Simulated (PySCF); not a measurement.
PySCF input (M06-2X/def2-TZVPD):

```python
from pyscf import gto, scf, dft

mol = gto.M(
    atom='''
    S    -0.00000000   -0.00000000   -0.07936290
    H     0.00000000    0.00000000    1.26980637
    ''',
    basis='def2-tzvpd',
    charge=-1,
    spin=0,
    verbose=4,
)

mf = dft.RKS(mol, xc='m062x').density_fit(auxbasis='def2-universal-jkfit')
mf.grids.level = 4
mf.conv_tol = 1e-9
mf.max_cycle = 100
mf.max_memory = 1500
mf.kernel()
if not mf.converged:
    mf = mf.newton()
    mf.kernel(mf.make_rdm1())
mf.analyze()
```

Output:

```
PySCF version 2.14.0

[INPUT] verbose = 4
[INPUT] num. atoms = 2
[INPUT] num. electrons = 18
[INPUT] charge = -1
[INPUT] spin (= nelec alpha-beta = 2S) = 0
[INPUT] symmetry False subgroup None
[INPUT] Mole.unit = angstrom
[INPUT] Symbol           X                Y                Z      unit          X                Y                Z       unit  Magmom
[INPUT]  1 S      0.000000000000   0.000000000000  -0.079362900000 AA    0.000000000000   0.000000000000  -0.149974145451 Bohr   0.0
[INPUT]  2 H      0.000000000000   0.000000000000   1.269806370000 AA    0.000000000000   0.000000000000   2.399586270528 Bohr   0.0

nuclear repulsion = 6.2755916273723
number of shells = 21
number of NR pGTOs = 83
number of NR cGTOs = 55
basis = def2-tzvpd
ecp = {}

******** <class 'pyscf.df.df_jk.DFRKS'> ********
method = DFRKS
initial guess = minao
damping factor = 0
level_shift factor = 0
DIIS = <class 'pyscf.scf.diis.CDIIS'>
diis_start_cycle = 1
diis_space = 8
diis_damp = 0
SCF conv_tol = 1e-09
SCF conv_tol_grad = None
SCF max_cycles = 100
direct_scf = False
XC library pyscf.dft.libxc version 7.1.2
    S. Lehtola, C. Steigemann, M. J. T. Oliveira, and M. A. L. Marques,  SoftwareX 7, 1–5 (2018)
XC functionals = m062x
    Y. Zhao and D. G. Truhlar,  Theor. Chem. Acc. 120, 215 (2008)
    Y. Zhao and D. G. Truhlar,  Theor. Chem. Acc. 120, 215 (2008)
radial grids:
    Treutler-Ahlrichs [JCP 102, 346 (1995); DOI:10.1063/1.469408] (M4) radial grids

becke partition: Becke, JCP 88, 2547 (1988); DOI:10.1063/1.454033
pruning grids: <function nwchem_prune>
grids dens level: 4
symmetrized grids: False
atomic radii adjust function: <function treutler_atomic_radii_adjust>
small_rho_cutoff = 0
Set gradient conv threshold to 3.16228e-05
Initial guess from minao.
tot grids = 44400
******** <class 'pyscf.df.df.DF'> ********
auxbasis = def2-universal-jkfit
init E= -398.587833152362
  HOMO = -0.297827775916971  LUMO = 0.00825451387341403  gap/eV = 8.32892
cycle= 1 E= -398.75265745008  delta_E= -0.165  |g|= 0.379  |ddm|= 0.824
  HOMO = 0.0611828665575345  LUMO = 0.180590896030608  gap/eV = 3.24926
cycle= 2 E= -398.754615746582  delta_E= -0.00196  |g|= 0.443  |ddm|= 0.918
  HOMO = -0.0338241211372602  LUMO = 0.177095450859816  gap/eV = 5.73941
cycle= 3 E= -398.816716337009  delta_E= -0.0621  |g|= 0.0193  |ddm|= 0.433
  HOMO = -0.0406100816226121  LUMO = 0.178622583970046  gap/eV = 5.96562
cycle= 4 E= -398.816809208582  delta_E= -9.29e-05  |g|= 0.00287  |ddm|= 0.0288
  HOMO = -0.0416385467116184  LUMO = 0.178466432626259  gap/eV = 5.98936
cycle= 5 E= -398.816812275372  delta_E= -3.07e-06  |g|= 0.00117  |ddm|= 0.00669
  HOMO = -0.0415395522430717  LUMO = 0.178451375803025  gap/eV = 5.98626
cycle= 6 E= -398.816812721843  delta_E= -4.46e-07  |g|= 0.000257  |ddm|= 0.00103
  HOMO = -0.0415371545570818  LUMO = 0.178421629338111  gap/eV = 5.98538
cycle= 7 E= -398.816812749824  delta_E= -2.8e-08  |g|= 2.63e-05  |ddm|= 0.000317
  HOMO = -0.0415313894096875  LUMO = 0.178423096464634  gap/eV = 5.98527
cycle= 8 E= -398.816812750368  delta_E= -5.45e-10  |g|= 3.57e-06  |ddm|= 6.22e-05
  HOMO = -0.0415333912608321  LUMO = 0.178423110648922  gap/eV = 5.98532
Extra cycle  E= -398.816812750376  delta_E= -7.5e-12  |g|= 2.35e-06  |ddm|= 8.93e-06
converged SCF energy = -398.816812750376
**** SCF Summaries ****
Total Energy =                        -398.816812750375959
Nuclear Repulsion Energy =               6.275591627372302
One-electron Energy =                 -568.127790936688825
Two-electron Energy =                  163.035386558940530
Two-electron Coulomb Energy =          189.246955565283542
DFT Exchange-Correlation Energy =      -26.211569006343019
HOMO-LUMO gap [eV] =                     5.985321281075173
**** MO energy ****
MO #1   energy= -89.6116845647152  occ= 2
MO #2   energy= -7.96928018564884  occ= 2
MO #3   energy= -5.88926023615432  occ= 2
MO #4   energy= -5.88555590723971  occ= 2
MO #5   energy= -5.88555590723971  occ= 2
MO #6   energy= -0.501563150127726 occ= 2
MO #7   energy= -0.180726997983935 occ= 2
MO #8   energy= -0.0415333912608667 occ= 2
MO #9   energy= -0.0415333912608321 occ= 2
MO #10  energy= 0.178423110648922  occ= 0
MO #11  energy= 0.202382627550887  occ= 0
MO #12  energy= 0.2023826275509    occ= 0
MO #13  energy= 0.207767143778211  occ= 0
MO #14  energy= 0.310579674018246  occ= 0
MO #15  energy= 0.355873745422327  occ= 0
MO #16  energy= 0.355873745422336  occ= 0
MO #17  energy= 0.372134459578841  occ= 0
MO #18  energy= 0.372134609526994  occ= 0
MO #19  energy= 0.424539922073304  occ= 0
MO #20  energy= 0.45145941559597   occ= 0
MO #21  energy= 0.472899810471477  occ= 0
MO #22  energy= 0.4728998104715    occ= 0
MO #23  energy= 0.609679276195966  occ= 0
MO #24  energy= 0.676347588763453  occ= 0
MO #25  energy= 0.676347588763455  occ= 0
MO #26  energy= 0.713332278716965  occ= 0
MO #27  energy= 0.774998093587534  occ= 0
MO #28  energy= 0.774998093587542  occ= 0
MO #29  energy= 0.801754538366656  occ= 0
MO #30  energy= 0.801756393975601  occ= 0
MO #31  energy= 0.981381096603862  occ= 0
MO #32  energy= 1.19433295259938   occ= 0
MO #33  energy= 1.7358441712899    occ= 0
MO #34  energy= 1.73584417128991   occ= 0
MO #35  energy= 1.84197590059762   occ= 0
MO #36  energy= 1.89876825714528   occ= 0
MO #37  energy= 1.8987682571453    occ= 0
MO #38  energy= 1.9073255168138    occ= 0
MO #39  energy= 1.9073274281291    occ= 0
MO #40  energy= 1.95984039141956   occ= 0
MO #41  energy= 1.95984323356727   occ= 0
MO #42  energy= 1.98061273256815   occ= 0
MO #43  energy= 1.98061273256816   occ= 0
MO #44  energy= 2.05942923553502   occ= 0
MO #45  energy= 2.16612027390185   occ= 0
MO #46  energy= 2.16612027390187   occ= 0
MO #47  energy= 2.24929984584303   occ= 0
MO #48  energy= 2.45652477449636   occ= 0
MO #49  energy= 2.45652477449638   occ= 0
MO #50  energy= 2.8996471974667    occ= 0
MO #51  energy= 3.1868640497452    occ= 0
MO #52  energy= 9.24175741579323   occ= 0
MO #53  energy= 9.24175741579327   occ= 0
MO #54  energy= 9.32586218251184   occ= 0
MO #55  energy= 19.2930927229916   occ= 0
 ** Mulliken pop on meta-lowdin orthogonal AOs  **
 ** Mulliken pop  **
pop of  0 S 1s            1.99999
pop of  0 S 2s            1.99973
pop of  0 S 3s            1.83255
pop of  0 S 4s            0.00822
pop of  0 S 5s            0.00042
pop of  0 S 6s            0.00010
pop of  0 S 2px           1.99997
pop of  0 S 2py           1.99997
pop of  0 S 2pz           1.99994
pop of  0 S 3px           1.94661
pop of  0 S 3py           1.94661
pop of  0 S 3pz           1.18484
pop of  0 S 4px           0.03437
pop of  0 S 4py           0.03437
pop of  0 S 4pz           0.00228
pop of  0 S 5px           0.00474
pop of  0 S 5py           0.00474
pop of  0 S 5pz           0.00069
pop of  0 S 6px           0.00042
pop of  0 S 6py           0.00042
pop of  0 S 6pz           0.00004
pop of  0 S 7px           0.00022
pop of  0 S 7py           0.00022
pop of  0 S 7pz           0.00002
pop of  0 S 3dxy          0.00000
pop of  0 S 3dyz          0.00117
pop of  0 S 3dz^2         0.01130
pop of  0 S 3dxz          0.00117
pop of  0 S 3dx2-y2       0.00000
pop of  0 S 4dxy          0.00000
pop of  0 S 4dyz          0.00002
pop of  0 S 4dz^2         0.00034
pop of  0 S 4dxz          0.00002
pop of  0 S 4dx2-y2       0.00000
pop of  0 S 5dxy          0.00000
pop of  0 S 5dyz          0.00001
pop of  0 S 5dz^2         0.00035
pop of  0 S 5dxz          0.00001
pop of  0 S 5dx2-y2       0.00000
pop of  0 S 4f-3          0.00000
pop of  0 S 4f-2          0.00000
pop of  0 S 4f-1          0.00035
pop of  0 S 4f+0          0.00048
pop of  0 S 4f+1          0.00035
pop of  0 S 4f+2          0.00000
pop of  0 S 4f+3          0.00000
pop of  1 H 1s            0.94883
pop of  1 H 2s            0.00484
pop of  1 H 3s            0.00067
pop of  1 H 2px           0.00680
pop of  1 H 2py           0.00680
pop of  1 H 2pz           0.00151
pop of  1 H 3px           0.00531
pop of  1 H 3py           0.00531
pop of  1 H 3pz           0.00285
 ** Mulliken atomic charges  **
charge of    0S =     -1.01708
charge of    1H =      0.01708

WARN: System has nonzero charge -1; the dipole moment is origin-dependent.
Location of origin: [0. 0. 0.]

Dipole moment(X, Y, Z, Debye): -0.00000, -0.00000,  0.52157
```
